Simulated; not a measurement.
Results of PBE0-D3(BJ) (plane waves, PAW) for zinc-blende CuBr.

Settings: plane-wave cutoff 460 eV, 8×8×8 k mesh, Fermi–Dirac smearing 0.01 eV, no spin polarisation, scalar-relativistic PAW data made under PBE.

Pressure at four volumes; x = ln(V/22.228 Å³). One pressure is withheld.

| V (Å³/atom) | x | P (GPa) |
|---|---|---|
| 21.116 | -0.0513 | 2.99 |
| 22.228 | 0.0000 | 0.05 |
| 22.783 | 0.0247 | -1.11 |
| 23.339 | 0.0488 | ? |

Task: Pass a parabola P(x) through the three rows shown, estimate the bulk modulus and its pressure derivative near zero pressure, and predict the withheld pressure.

Result: Slopes between the rows: (0.05 − (2.99))/(0.0000 − (-0.0513)) = -57.31 and (-1.11 − (0.05))/(0.0247 − (0.0000)) = -46.96 GPa. Their difference over the span 0.0760 is c = 10.35/0.0760 = 136.2 GPa, so P(x) = 2.99 + (-57.31)(x − (-0.0513)) + 136.2 (x − (-0.0513))(x − (0.0000)). At the middle row B = −dP/dx = −[-57.31 + 136.2 × 0.0513] = 50.3 GPa, and B′ = dB/dP = 2c/B = 5.4. At x = 0.0488 the parabola gives -2.08 GPa; the run gives -2.11 GPa. The Birch–Murnaghan fit to the energies at all volumes has B0 = 50.0 GPa and B′ = 5.1.

Measured, for comparison: bulk modulus 36.6 GPa (temperature not stated, not corrected to a static lattice; as tabulated in Gopakumar et al. (2017), arXiv:1612.07068). Computed (rounded) less measured: bulk modulus +37 %.
